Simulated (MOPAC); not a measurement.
**C2H4Cl2 (1,1-dichloroethane): MNDO**

Wanted: a geometry optimisation of C2H4Cl2 (1,1-dichloroethane). 

The calculation is run with MOPAC 23.2.5.

5 further runs of the same task are left out: 5 set aside as unsound or not needed.

**The experiment to reproduce.**

From NIST CCCBDB, for the gas: dipole moment 2.06 D.

Active Thermochemical Tables quotes, for the gas at 298.15 K: heat of formation -30.4 kcal/mol.

How close the calculation comes is told below.

## (1) The molecule

C2H4Cl2: 8 atoms, total charge 0, spin state singlet. SMILES: `CC(Cl)Cl`. All atoms were displaced at random from a relaxed shape. The run starts from this shape.

Bond lengths: C1–C2 1.511 Å, C2–Cl3 1.791 Å, C2–Cl4 1.793 Å, C1–H5 1.097 Å, C1–H6 1.065 Å, C1–H7 1.127 Å, C2–H8 1.087 Å. Some angles: C1–C2–Cl3 111.1°, C1–C2–Cl4 109.4°, Cl3–C2–Cl4 109.0°, C1–C2–H8 114.2°, Cl3–C2–H8 106.6°, Cl4–C2–H8 106.3°, C2–C1–H5 110.7°, C2–C1–H6 109.3°, C2–C1–H7 108.4°, H5–C1–H6 109.9°.

## (2) A structure relaxation at MNDO

job.mop reads:

```
MNDO SINGLET BONDS PRECISE GNORM=0.05 DISP CYCLES=300 EF AUX(PRECISION=9) THREADS=1
C2H4Cl2 charge 0

C      0.197815 1     0.811014 1    -0.000491 1
C     -0.185867 1    -0.641883 1     0.153180 1
Cl     1.105396 1    -1.719527 1    -0.461769 1
Cl    -1.695008 1    -0.959495 1    -0.761293 1
H      0.392485 1     1.051981 1    -1.053054 1
H     -0.588921 1     1.424117 1     0.372946 1
H      1.140214 1     0.993870 1     0.589989 1
H     -0.380939 1    -0.944441 1     1.178862 1
```

Launch:

```bash
$ mopac job.mop
```

job.out:

```text
MOPAC v23.2.5
MNDO CALCULATION RESULTS
[...]
 *  GNORM      - EXIT WHEN GRADIENT NORM DROPS BELOW 0.050
[...]
           Empirical Formula: C2 H4 Cl2  =     8 atoms
      MOLECULAR POINT GROUP   :   Cs
[...]
 CYCLE:     1 TIME:   0.008 TIME LEFT:  2.00D  GRAD.:    70.000 HEAT: -30.66297
[...]
 CYCLE:    22 TIME:   0.000 TIME LEFT:  2.00D  GRAD.:     0.040 HEAT: -32.58213
[...]
     SCF FIELD WAS ACHIEVED
[...]
                              SUM =        -32.58213 KCAL/MOL = FINAL HEAT OF FORMATION
          TOTAL ENERGY            =      -1022.64721 EV
          ELECTRONIC ENERGY       =      -2593.29243 EV
          CORE-CORE REPULSION     =       1570.64523 EV
          COSMO AREA              =        115.64 SQUARE ANGSTROMS
          COSMO VOLUME            =        104.14 CUBIC ANGSTROMS
          GRADIENT NORM           =          0.04050          =       0.01432 PER ATOM
          IONIZATION POTENTIAL    =         12.399778 EV
          HOMO LUMO ENERGIES (EV) =        -12.400  0.079
          NO. OF FILLED LEVELS    =         13
          MOLECULAR WEIGHT        =         98.9596         POINT GROUP:  Cs
[...]
                             CARTESIAN COORDINATES
   1    C        0.217753692     0.830306506     0.008372025
   2    C       -0.188552147    -0.636424582     0.136402932
   3   Cl        1.100990252    -1.736791008    -0.462958807
   4   Cl       -1.704395298    -0.986119625    -0.765123932
   5    H        0.410665412     1.120345317    -1.043101205
   6    H       -0.582898428     1.486702294     0.406732513
   7    H        1.138280159     1.026136900     0.595660682
   8    H       -0.380964121    -0.932802287     1.186548230
           Empirical Formula: C2 H4 Cl2  =     8 atoms
      MOLECULAR POINT GROUP   :   Cs
[...]
              NET ATOMIC CHARGES AND DIPOLE CONTRIBUTIONS
  ATOM NO.   TYPE          CHARGE      No. of ELECS.   s-Pop       p-Pop
    1          C           0.010668        3.9893     1.22287     2.76646
    2          C           0.175230        3.8248     1.25427     2.57050
    3         Cl          -0.162986        7.1630     1.98589     5.17710
    4         Cl          -0.162967        7.1630     1.98589     5.17708
    5          H           0.031551        0.9684     0.96845
    6          H           0.022767        0.9772     0.97723
    7          H           0.022726        0.9773     0.97727
    8          H           0.063012        0.9370     0.93699
 DIPOLE           X         Y         Z       TOTAL
 POINT-CHG.     0.332     1.800     1.387     2.297
 HYBRID        -0.026    -0.087     0.029     0.096
 SUM            0.306     1.713     1.416     2.244
[...]
 * JOB ENDED NORMALLY *
[...]
```

Run time: 0.12 s. Hardware: 1 thread of Intel Xeon Platinum 8259CL at 2.50GHz (Skylake/Cascade Lake), shared host.

Steps, from the record of the run:

```csv
step,energy from the first frame kept (eV),largest force (eV/Å)
0,0.0000,1.9574
1,-0.0576,0.5657
2,-0.0616,0.8073
3,-0.0682,0.5759
4,-0.0727,0.5894
5,-0.0777,0.2718
6,-0.0791,0.1748
7,-0.0801,0.1579
8,-0.0818,0.1147
9,-0.0823,0.0940
10,-0.0828,0.0476
11,-0.0830,0.0314
12,-0.0832,0.0207
13,-0.0832,0.0094
14,-0.0832,0.0061
15,-0.0832,0.0057
16,-0.0832,0.0056
17,-0.0832,0.0034
18,-0.0832,0.0025
19,-0.0832,0.0022
20,-0.0832,0.0022
21,-0.0832,0.0009
```

After the run. Bond lengths: C1–C2 1.527 Å, C2–Cl3 1.798 Å, C2–Cl4 1.798 Å, C1–H5 1.108 Å, C1–H6 1.109 Å, C1–H7 1.109 Å, C2–H8 1.108 Å. Some angles: C1–C2–Cl3 111.7°, C1–C2–Cl4 111.7°, Cl3–C2–Cl4 108.6°, C1–C2–H8 112.5°, Cl3–C2–H8 106.1°, Cl4–C2–H8 106.1°, C2–C1–H5 112.2°, C2–C1–H6 110.3°, C2–C1–H7 110.2°, H5–C1–H6 108.2°.

## (3) Summary of results

Level: MNDO.

| quantity | value |
| --- | --- |
| total energy at the end | -37.58159 Eh |
| dipole moment | 2.24 D |
| HOMO energy | -12.40 eV |
| LUMO energy | 0.08 eV |
| HOMO–LUMO gap | 12.48 eV |
| heat of formation | -32.6 kcal/mol |

At the final geometry: Bond lengths: C1–C2 1.527 Å, C2–Cl3 1.798 Å, C2–Cl4 1.798 Å, C1–H5 1.108 Å, C1–H6 1.109 Å, C1–H7 1.109 Å, C2–H8 1.108 Å. Some angles: C1–C2–Cl3 111.7°, C1–C2–Cl4 111.7°, Cl3–C2–Cl4 108.6°, C1–C2–H8 112.5°, Cl3–C2–H8 106.1°, Cl4–C2–H8 106.1°, C2–C1–H5 112.2°, C2–C1–H6 110.3°, C2–C1–H7 110.2°, H5–C1–H6 108.2°. The optimisation took 21 steps and changed the energy by -0.083 eV. Experiment gives 2.06 D for the dipole moment (NIST CCCBDB), so the computed value is 0.18 D (9 %) too high. The measured heat of formation at 298 K is -30.4 kcal/mol (Active Thermochemical Tables); the method is off by -2.1 kcal/mol.
